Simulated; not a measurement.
Task: Li (bcc (W type), space group No. 229) is relaxed with the unnamed program at the r²SCAN+D4 level (PAW). What lattice parameters of the conventional cell result?

Result: a = 3.473 Å.

Measured, for comparison: a (Å) 3.449 [static lattice; 0 K; as given in Gábor I. Csonka, John P. Perdew, Adrienn Ruzsinszky et al., Physical Review B (2009), arXiv:0903.4037] against 3.473. The calculation is for a static lattice.

Space group Im-3m (bcc (W type)). The cell was relaxed with r²SCAN+D4 under the symmetry of its start. The pairwise dispersion correction was not fitted to metals.

Potentials: the later of the program's two PAW sets.
